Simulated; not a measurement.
Sb2Pt (Pa-3): measured values beside static-lattice DFT from the program (plane waves, PAW), each functional on its own relaxed cell.

Basis and source of the measured values:
- a, V: temperature not stated; as given in Y. Saeed, N. Singh, D. Parker et al., Journal of Applied Physics (2013), arXiv:1402.4256
- gap: 0 K or low temperature; as given in Y. Saeed, N. Singh, D. Parker et al., Journal of Applied Physics (2013), arXiv:1402.4256

| quantity | measured | HSE06 | LDA | PBE | PBEsol | r²SCAN |
|---|---|---|---|---|---|---|
| a (Å) | 6.440 | 6.464 | 6.421 | 6.553 | [?] | 6.503 |
| V (Å³/atom) | 22.26 | 22.51 | 22.06 | 23.45 | [?] | 22.92 |
| gap (eV) | 0.11 | 0.11 | 0.00 | 0.00 | [?] | 0.00 |

Q: Complete the blanks.

A: 
- a (Å), PBEsol: 6.462
- V (Å³/atom), PBEsol: 22.49
- gap (eV), PBEsol: 0.00

Where the basis is not the static lattice, differences also hold thermal and zero-point effects, which the calculations leave out.

All cells were relaxed under the symmetry of their starts (and spin orders); stability against distortions was not tested throughout. Rows with no word on spin ran without spin polarisation. Scalar-relativistic: spin–orbit coupling is off unless named, which matters more the heavier the elements.

Potentials: the later of the program's two PAW sets.

The program is a plane-wave DFT code.
